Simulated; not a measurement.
# CH (quartet): correlated methods under varied settings at distance C1–H2 = 1.089 Å

What do other methods and options give for CH (quartet) at this geometry, and how long do they take?

Program: an electronic-structure code, Gaussian basis. Level of theory: the settings change from run to run. These are calculated values, not measurements.

14 further runs of the same task are left out: 10 that didn't finish, 4 set aside as unsound or not needed. Runs told in other sessions of the task aren't counted.

## 1. What is computed

The geometry derives from a PBE0/def2-TZVP stationary point (not a proven minimum). One bond is set to the value named and the two fragments are kept rigid.

2 atoms, charge 0, spin multiplicity 4.

Atoms are counted from 1 here; the program's logs count them from 0.

Bond lengths: C1–H2 1.089 Å.

## 2. HF (ROHF)/6-31++G**

File in.yaml:

```yaml
crystal:
  periodic: [false, false, false]
  atoms:
    - {symbol: C, position_ang: [0.000000, 0.000000, 0.000000]}
    - {symbol: H, position_ang: [0.000000, 0.000000, 1.089400]}
basis:
  gaussian: {orbitals: "6-31++G**"}
magnetization: {spin_polarized: false, initial_magnetization: 3}
hamiltonian: {xc: hf, pseudopotentials: {relativity: none}}
output: {orbitals: {seedname: orbitals}}
```

Run with:

```
> dft run in.yaml --threads 1 --pin off --events-out ev --progress --plain --max-ram 2393MiB
```

The log of the run:

```text
Functional definition: HF
  name "HF"
  cite "Fock, Z. Phys. 61, 126 (1930) doi:10.1007/BF01340294"
  parent pbe
  exchange = exact_x
  correlation = 0
226 factors; integrals over basis functions are off by at most 1.0e-3 eV
mean field evaluation 1: about -1040.2335 eV, gradient 9.3e0 eV
mean field evaluation 2: about -1040.2339 eV, gradient 9.3e0 eV
mean field evaluation 4: about -1041.5450 eV, gradient 1.9e0 eV
mean field evaluation 8: about -1041.6189 eV, gradient 6.9e-4 eV
mean field -1041.61891257 eV, -38.2787890024 hartree, gradient 8.6e-6 eV, S^2 3.750000; 0 other end points of the search recorded, 0 dependent functions left out
reference -1041.61891257 eV, -38.2787890024 hartree; 5, 2 occupied and 20, 23 virtual orbitals, 226 factors
Total energy: -1041.61891257 eV, -38.2787890024 hartree
```

It took 0.09 s on 1 thread of INTEL XEON PLATINUM 8581C at 2.30GHz, shared host.

## 3. BCCD on UHF/STO-3G

File in.yaml:

```yaml
crystal:
  periodic: [false, false, false]
  atoms:
    - {symbol: C, position_ang: [0.000000, 0.000000, 0.000000]}
    - {symbol: H, position_ang: [0.000000, 0.000000, 1.089400]}
basis:
  gaussian: {orbitals: STO-3G}
magnetization: {spin_polarized: true, initial_magnetization: 3}
correlation: {method: bccd, electrons: valence}
accuracy: high
output: {forces: true}
```

Same command.

The log of the run:

```text
Functional definition: HF
  name "HF"
  cite "Fock, Z. Phys. 61, 126 (1930) doi:10.1007/BF01340294"
  parent pbe
  exchange = exact_x
  correlation = 0
77 factors; integrals over basis functions are off by at most 4.2e-9 eV
mean field evaluation 1: about -1027.4185 eV, gradient 6.6e0 eV
mean field evaluation 2: about -1027.4260 eV, gradient 6.5e0 eV
mean field evaluation 4: about -1028.3172 eV, gradient 1.4e0 eV
mean field evaluation 8: about -1028.3693 eV, gradient 6.9e-3 eV
mean field evaluation 16: about -1028.3606 eV, gradient 5.6e-1 eV
mean field -1028.36927296 eV, -37.7918737277 hartree, gradient 4.5e-8 eV, S^2 3.754496; 0 other end points of the search recorded, 0 dependent functions left out
1 core orbitals not correlated: weight in the atoms' cores, before any rotation towards them, 1.000 or more for the frozen orbitals, at most 0.000 for the correlated occupied ones
reference -1028.36927296 eV, -37.7918737277 hartree; 4, 1 occupied and 1, 4 virtual orbitals, 77 factors
second order -0.31076253 eV of doubles, -0.00000000 eV of singles
cycle   1  -0.43470171 eV  change   -1.2e-1 eV  update   2.9e-2
cycle   2  -0.52425059 eV  change   -9.0e-2 eV  update   1.4e-2
cycle   3  -0.52970703 eV  change   -5.5e-3 eV  update   3.6e-3
cycle   4  -0.53104526 eV  change   -1.3e-3 eV  update   6.3e-4
cycle   5  -0.53037507 eV  change    6.7e-4 eV  update   1.5e-4
cycle   6  -0.53083457 eV  change   -4.6e-4 eV  update   5.8e-5
cycle   7  -0.53069006 eV  change    1.4e-4 eV  update   3.3e-5
cycle   8  -0.53064838 eV  change    4.2e-5 eV  update   8.0e-6
cycle   9  -0.53065244 eV  change   -4.1e-6 eV  update   7.0e-7
cycle  10  -0.53065276 eV  change   -3.2e-7 eV  update   7.5e-8
cycle  11  -0.53065266 eV  change    9.7e-8 eV  update   4.8e-8
cycle  12  -0.53065265 eV  change    7.9e-9 eV  update   3.3e-9
cycle  13  -0.53065264 eV  change    1.2e-8 eV  update   6.2e-9
cycle  14  -0.53065263 eV  change    1.4e-8 eV  update   3.4e-9
cycle  15  -0.53065262 eV  change   4.2e-10 eV  update  4.5e-10
the calculation of the forces begins
Total energy: -1028.89992559 eV, -37.8113748519 hartree
Atom 0 at     0.000000     0.000000     0.000000 Å, force     0.000000    -0.000000    -0.507224 eV/Å
Atom 1 at     0.000000     0.000000     1.089400 Å, force    -0.000000     0.000000     0.507224 eV/Å
Dipole moment:    -0.000000     0.000000     0.008349 e Å
```

Run time: 0.15 s. Hardware: 1 thread of INTEL XEON PLATINUM 8581C at 2.30GHz, shared host.

From the report: ⟨S²⟩ of the determinant 3.754 (pure quartet: 3.75); correlation -0.5307 eV; largest double amplitude 0.06.

## 4. NEVPT2(3,8)/6-31G*

File in.yaml:

```yaml
crystal:
  periodic: [false, false, false]
  atoms:
    - {symbol: C, position_ang: [0.000000, 0.000000, 0.000000]}
    - {symbol: H, position_ang: [0.000000, 0.000000, 1.089400]}
basis:
  gaussian: {orbitals: "6-31G*"}
magnetization: {spin_polarized: false, initial_magnetization: 3}
correlation: {method: sc_nevpt2, electrons: outside_noble_gas, active_space: {window: {electrons: 3, orbitals: 8}}}
accuracy: high
```

Launched as before.

The log of the run:

```text
Functional definition: HF
  name "HF"
  cite "Fock, Z. Phys. 61, 126 (1930) doi:10.1007/BF01340294"
  parent pbe
  exchange = exact_x
  correlation = 0
287 factors; integrals over basis functions are off by at most 3.0e-9 eV
mean field evaluation 1: about -1040.2862 eV, gradient 9.3e0 eV
mean field evaluation 2: about -1040.2869 eV, gradient 9.3e0 eV
mean field evaluation 4: about -1041.4518 eV, gradient 1.4e0 eV
mean field evaluation 8: about -1041.4926 eV, gradient 2.6e-5 eV
mean field -1041.49255165 eV, -38.2741453241 hartree, gradient 5.3e-8 eV, S^2 3.750000; 0 other end points of the search recorded, 0 dependent functions left out
reference -1041.49255165 eV, -38.2741453241 hartree; 5, 2 occupied and 12, 15 virtual orbitals, 287 factors
state -1041.82411034 eV, -38.2863298814 hartree
state -1041.82411034 eV, -38.2863298814 hartree; corrected -1043.04568167 eV, -38.3312217995 hartree
Total energy: -1043.04568167 eV, -38.3312217995 hartree
```

Run time: 0.48 s. Hardware: 1 thread of INTEL XEON PLATINUM 8581C at 2.30GHz, shared host.

From the report: 17 determinants; active occupations 1.00, 1.00, 1.00, 0.00, 0.00, 0.00, 0.00, 0.00.

## 5. NEVPT4(SD)(5,8)/6-31G*

File in.yaml:

```yaml
crystal:
  periodic: [false, false, false]
  atoms:
    - {symbol: C, position_ang: [0.000000, 0.000000, 0.000000]}
    - {symbol: H, position_ang: [0.000000, 0.000000, 1.089400]}
basis:
  gaussian: {orbitals: "6-31G*"}
magnetization: {spin_polarized: false, initial_magnetization: 3}
correlation: {method: fic_nevpt4_sd, electrons: outside_noble_gas, active_space: {window: {electrons: 5, orbitals: 8}}}
```

The command is unchanged.

The log of the run:

```text
Functional definition: HF
  name "HF"
  cite "Fock, Z. Phys. 61, 126 (1930) doi:10.1007/BF01340294"
  parent pbe
  exchange = exact_x
  correlation = 0
175 factors; integrals over basis functions are off by at most 9.1e-4 eV
mean field evaluation 1: about -1040.2862 eV, gradient 9.3e0 eV
mean field evaluation 2: about -1040.2869 eV, gradient 9.3e0 eV
mean field evaluation 4: about -1041.4518 eV, gradient 1.4e0 eV
mean field evaluation 8: about -1041.4926 eV, gradient 2.6e-5 eV
mean field -1041.49255272 eV, -38.2741453634 hartree, gradient 8.5e-6 eV, S^2 3.750000; 0 other end points of the search recorded, 0 dependent functions left out
reference -1041.49255272 eV, -38.2741453634 hartree; 5, 2 occupied and 12, 15 virtual orbitals, 175 factors
state -1042.52870571 eV, -38.3122232834 hartree
state -1042.52870571 eV, -38.3122232834 hartree; corrected -1043.42607506 eV, -38.3452009988 hartree
Total energy: -1043.42607506 eV, -38.3452009988 hartree
```

It took 1.1 s on 1 thread of INTEL XEON PLATINUM 8581C at 2.30GHz, shared host.

From the report: 160 determinants; active occupations 1.97, 1.00, 1.00, 1.00, 0.02, 0.01, 0.00, 0.00.

## 6. CCSD on UHF/cc-pVTZ

File in.yaml:

```yaml
crystal:
  periodic: [false, false, false]
  atoms:
    - {symbol: C, position_ang: [0.000000, 0.000000, 0.000000]}
    - {symbol: H, position_ang: [0.000000, 0.000000, 1.089400]}
basis:
  gaussian: {orbitals: cc-pVTZ}
magnetization: {spin_polarized: true, initial_magnetization: 3}
correlation: {method: ccsd, electrons: valence}
```

Launched as before.

The log of the run:

```text
Functional definition: HF
  name "HF"
  cite "Fock, Z. Phys. 61, 126 (1930) doi:10.1007/BF01340294"
  parent pbe
  exchange = exact_x
  correlation = 0
252 factors; integrals over basis functions are off by at most 8.1e-4 eV
mean field evaluation 1: about -1041.1337 eV, gradient 7.4e0 eV
mean field evaluation 2: about -1041.1345 eV, gradient 7.4e0 eV
mean field evaluation 4: about -1041.8413 eV, gradient 1.4e0 eV
mean field evaluation 8: about -1041.8985 eV, gradient 8.1e-4 eV
mean field evaluation 16: about -1041.8977 eV, gradient 1.7e-1 eV
mean field -1041.89851154 eV, -38.2890640748 hartree, gradient 2.3e-6 eV, S^2 3.754226; 0 other end points of the search recorded, 0 dependent functions left out
1 core orbitals not correlated: weight in the atoms' cores, before any rotation towards them, 1.000 or more for the frozen orbitals, at most 0.000 for the correlated occupied ones
reference -1041.89851154 eV, -38.2890640748 hartree; 4, 1 occupied and 39, 42 virtual orbitals, 252 factors
second order -2.13006262 eV of doubles, -0.00000000 eV of singles
cycle   1  -2.42986444 eV  change   -3.0e-1 eV  update   3.7e-2
cycle   2  -2.54001822 eV  change   -1.1e-1 eV  update   1.8e-2
cycle   3  -2.55609794 eV  change   -1.6e-2 eV  update   8.2e-3
cycle   4  -2.55622977 eV  change   -1.3e-4 eV  update   1.9e-3
cycle   5  -2.55642781 eV  change   -2.0e-4 eV  update   4.9e-4
cycle   6  -2.55637484 eV  change    5.3e-5 eV  update   1.7e-4
cycle   7  -2.55640128 eV  change   -2.6e-5 eV  update   6.6e-5
cycle   8  -2.55637943 eV  change    2.2e-5 eV  update   1.7e-5
cycle   9  -2.55638655 eV  change   -7.1e-6 eV  update   4.5e-6
cycle  10  -2.55638554 eV  change    1.0e-6 eV  update   1.4e-6
Total energy: -1044.45489708 eV, -38.3830095107 hartree
```

Run time: 0.33 s. Hardware: 1 thread of INTEL XEON PLATINUM 8581C at 2.30GHz, shared host.

From the report: ⟨S²⟩ of the determinant 3.754 (pure quartet: 3.75); correlation -2.5564 eV; T1 0.020; largest double amplitude 0.04.

## 7. CISD/cc-pVTZ

File in.yaml:

```yaml
crystal:
  periodic: [false, false, false]
  atoms:
    - {symbol: C, position_ang: [0.000000, 0.000000, 0.000000]}
    - {symbol: H, position_ang: [0.000000, 0.000000, 1.089400]}
basis:
  gaussian: {orbitals: cc-pVTZ}
magnetization: {spin_polarized: false, initial_magnetization: 3}
correlation: {active_space: {ras: {orbitals: [1, 3, 39], electrons: 5, max_holes: 2, max_particles: 2}, fixed_orbitals: true}}
accuracy: high
```

Same command.

The log of the run:

```text
Functional definition: HF
  name "HF"
  cite "Fock, Z. Phys. 61, 126 (1930) doi:10.1007/BF01340294"
  parent pbe
  exchange = exact_x
  correlation = 0
588 factors; integrals over basis functions are off by at most 3.1e-9 eV
mean field evaluation 1: about -1040.5776 eV, gradient 9.1e0 eV
mean field evaluation 2: about -1040.5779 eV, gradient 9.1e0 eV
mean field evaluation 4: about -1041.7900 eV, gradient 1.7e0 eV
mean field evaluation 8: about -1041.8505 eV, gradient 1.0e-1 eV
mean field -1041.85061127 eV, -38.2873037726 hartree, gradient 2.6e-8 eV, S^2 3.750000; 0 other end points of the search recorded, 0 dependent functions left out
reference -1041.85061127 eV, -38.2873037726 hartree; 5, 2 occupied and 39, 42 virtual orbitals, 588 factors
state -1044.45004005 eV, -38.3828310181 hartree
Total energy: -1044.45004005 eV, -38.3828310181 hartree
```

Wall time 0.96 s (1 thread of INTEL XEON PLATINUM 8581C at 2.30GHz, shared host).

From the report: 6,337 determinants.

## 8. CASSCF(5,8)/def2-TZVP

File in.yaml:

```yaml
crystal:
  periodic: [false, false, false]
  atoms:
    - {symbol: C, position_ang: [0.000000, 0.000000, 0.000000]}
    - {symbol: H, position_ang: [0.000000, 0.000000, 1.089400]}
basis:
  gaussian: {orbitals: def2-TZVP}
magnetization: {spin_polarized: false, initial_magnetization: 3}
correlation: {active_space: {window: {electrons: 5, orbitals: 8}, states: [{multiplicity: 4, weights: [1, 1]}], root: 1}}
output: {forces: true}
```

Same command.

The log of the run:

```text
Functional definition: HF
  name "HF"
  cite "Fock, Z. Phys. 61, 126 (1930) doi:10.1007/BF01340294"
  parent pbe
  exchange = exact_x
  correlation = 0
426 factors; integrals over basis functions are off by at most 2.4e-7 eV
mean field evaluation 1: about -1040.5424 eV, gradient 9.1e0 eV
mean field evaluation 2: about -1040.5429 eV, gradient 9.1e0 eV
mean field evaluation 4: about -1041.8061 eV, gradient 1.7e0 eV
mean field evaluation 8: about -1041.8710 eV, gradient 1.2e-1 eV
mean field -1041.87107082 eV, -38.2880556471 hartree, gradient 3.1e-6 eV, S^2 3.750000; 0 other end points of the search recorded, 0 dependent functions left out
reference -1041.87107082 eV, -38.2880556471 hartree; 5, 2 occupied and 32, 35 virtual orbitals, 426 factors
state -1042.74585406 eV, -38.3202033383 hartree
state -1035.01884523 eV, -38.0362410013 hartree
the calculation of the forces begins
Total energy: -1035.01884523 eV, -38.0362410013 hartree
Atom 0 at     0.000000     0.000000     0.000000 Å, force     0.000000    -0.000000    -7.901994 eV/Å
Atom 1 at     0.000000     0.000000     1.089400 Å, force    -0.000000     0.000000     7.901994 eV/Å
Dipole moment:     0.000000    -0.000000    -0.842788 e Å
```

Wall time 1.2 s (1 thread of INTEL XEON PLATINUM 8581C at 2.30GHz, shared host).

From the report: 560 determinants; active occupations (of the averaged states) 1.95, 1.01, 1.00, 0.52, 0.50, 0.01, 0.01, 0.01.

## 9. MP2 on ROHF/def2-TZVP

File in.yaml:

```yaml
crystal:
  periodic: [false, false, false]
  atoms:
    - {symbol: C, position_ang: [0.000000, 0.000000, 0.000000]}
    - {symbol: H, position_ang: [0.000000, 0.000000, 1.089400]}
basis:
  gaussian: {orbitals: def2-TZVP}
magnetization: {spin_polarized: false, initial_magnetization: 3}
correlation: {method: mp2, electrons: outside_noble_gas}
```

The command is unchanged.

The log of the run:

```text
Functional definition: HF
  name "HF"
  cite "Fock, Z. Phys. 61, 126 (1930) doi:10.1007/BF01340294"
  parent pbe
  exchange = exact_x
  correlation = 0
244 factors; integrals over basis functions are off by at most 1.6e-3 eV
mean field evaluation 1: about -1040.5424 eV, gradient 9.1e0 eV
mean field evaluation 2: about -1040.5429 eV, gradient 9.1e0 eV
mean field evaluation 4: about -1041.8061 eV, gradient 1.7e0 eV
mean field evaluation 8: about -1041.8710 eV, gradient 1.2e-1 eV
mean field -1041.87106965 eV, -38.2880556041 hartree, gradient 3.1e-6 eV, S^2 3.750000; 0 other end points of the search recorded, 0 dependent functions left out
mean field evaluation 16: about -1041.6669 eV, gradient 3.3e0 eV
1 core orbitals not correlated: weight in the atoms' cores, before any rotation towards them, 1.000 or more for the frozen orbitals, at most 0.000 for the correlated occupied ones
reference -1041.87106965 eV, -38.2880556041 hartree; 4, 1 occupied and 32, 35 virtual orbitals, 244 factors
second order -2.07384395 eV of doubles, -0.03076918 eV of singles
Total energy: -1043.97568279 eV, -38.3653987103 hartree
```

Run time: 0.12 s. Hardware: 1 thread of INTEL XEON PLATINUM 8581C at 2.30GHz, shared host.

## 10. CCSD(T)/def2-mTZVP

File in.yaml:

```yaml
crystal:
  periodic: [false, false, false]
  atoms:
    - {symbol: C, position_ang: [0.000000, 0.000000, 0.000000]}
    - {symbol: H, position_ang: [0.000000, 0.000000, 1.089400]}
basis:
  gaussian: {orbitals: def2-mTZVP, fitting: {mean_field: def2-universal-jkfit}}
magnetization: {spin_polarized: true, initial_magnetization: 3}
hamiltonian: {xc: {name: PBE}}
correlation: {method: ccsd_t, electrons: outside_noble_gas}
scf: {lower_state_search: full}
```

Launched as before.

The log of the run:

```text
Functional definition: PBE
  name "PBE"
  cite "Perdew, Burke & Ernzerhof, Phys. Rev. Lett. 77, 3865 (1996) doi:10.1103/PhysRevLett.77.3865"
  parent pbe
  parameter kappa = 0.804
  parameter beta = 0.06672455060314922
  exchange = pbe_x(kappa = kappa, mu = beta*pi^2/3)
  correlation = pbe_c(beta = beta)
93 factors; integrals over basis functions are off by at most 3.8e-1 eV
mean field evaluation 1: about -1043.9117 eV, gradient 1.4e1 eV
mean field evaluation 2: about -1043.9111 eV, gradient 1.4e1 eV
mean field evaluation 4: about -1045.0238 eV, gradient 1.1e0 eV
mean field evaluation 8: about -1045.0332 eV, gradient 3.8e-3 eV
mean field evaluation 16: about -1032.7718 eV, gradient 2.0e1 eV
mean field evaluation 32: about -1033.0142 eV, gradient 7.7e1 eV
mean field -1045.03318949 eV, -38.4042613648 hartree, gradient 3.6e-6 eV, S^2 3.751594; 2 other end points of the search recorded, 0 dependent functions left out
1 core orbitals not correlated: weight in the atoms' cores, before any rotation towards them, 1.000 or more for the frozen orbitals, at most 0.000 for the correlated occupied ones
reference -1041.67650870 eV, -38.2809056210 hartree; 4, 1 occupied and 17, 20 virtual orbitals, 93 factors
second order -1.70512486 eV of doubles, -0.08538419 eV of singles
cycle   1  -2.04480177 eV  change   -2.5e-1 eV  update   3.0e-2
cycle   2  -2.11913547 eV  change   -7.4e-2 eV  update   1.1e-2
cycle   3  -2.12578072 eV  change   -6.6e-3 eV  update   3.7e-3
cycle   4  -2.12625345 eV  change   -4.7e-4 eV  update   1.1e-3
cycle   5  -2.12625751 eV  change   -4.1e-6 eV  update   2.9e-4
cycle   6  -2.12627784 eV  change   -2.0e-5 eV  update   6.7e-5
cycle   7  -2.12628676 eV  change   -8.9e-6 eV  update   1.8e-5
cycle   8  -2.12628440 eV  change    2.4e-6 eV  update   4.3e-6
perturbative correction -0.03391819 eV, -0.0012464706 hartree
Total energy: -1043.83671129 eV, -38.3602916020 hartree
```

It took 0.36 s on 1 thread of INTEL XEON PLATINUM 8581C at 2.30GHz, shared host.

From the report: ⟨S²⟩ of the determinant 3.752 (pure quartet: 3.75); correlation -2.1602 eV; T1 0.013; largest double amplitude 0.04. The orbitals are Kohn-Sham ones, so correlation energy and T1 don't compare with those on Hartree-Fock orbitals.

## 11. All runs side by side

Where basis and cores are those of an earlier FCI/cc-pVTZ run (-1044.5281 eV), and the records show the same count of frozen orbitals and kind of state, the miss against it is given; a blank cell means that this couldn't be shown.

| level | correlated | functions | energy (eV) | from FCI (meV) | time |
| --- | --- | --- | --- | --- | --- |
| HF (ROHF)/6-31++G** |  | 25 | -1041.6189 |  | 0.09 s |
| BCCD on UHF/STO-3G | valence | 6 | -1028.8999 |  | 0.15 s |
| NEVPT2(3,8)/6-31G* | outside noble gas | 17 | -1043.0457 |  | 0.48 s |
| NEVPT4(SD)(5,8)/6-31G* | outside noble gas | 17 | -1043.4261 |  | 1.1 s |
| CCSD on UHF/cc-pVTZ | valence | 44 | -1044.4549 | 73.2 | 0.33 s |
| CISD/cc-pVTZ | outside noble gas | 44 | -1044.4500 | 78.0 | 0.96 s |
| CASSCF(5,8)/def2-TZVP (excited root 1 of an average) |  | 37 | -1035.0188 |  | 1.2 s |
| MP2 on ROHF/def2-TZVP | outside noble gas | 37 | -1043.9757 |  | 0.12 s |
| CCSD(T)/def2-mTZVP (on PBE orbitals) | outside noble gas | 22 | -1043.8367 |  | 0.36 s |

## 12. Outcome

| quantity | value |
| --- | --- |
| runs | 9 |
| quickest | HF (ROHF)/6-31++G**, 0.09 s |
| slowest | CASSCF(5,8)/def2-TZVP (excited root 1 of an average), 1.2 s |

**Reading.** Total energies in different bases, with other cores or another treatment of relativity can't be set against each other. CASSCF(5,8)/def2-TZVP (excited root 1 of an average) took 14 times as long as HF (ROHF)/6-31++G**; the jobs differ in more than the method. Among the correlated runs with a miss given, it spans +73 to +78 meV.

Hardware used for the timed runs behind this: one thread of Intel Xeon Platinum 8581C. The machines were shared, and the program was a development build.
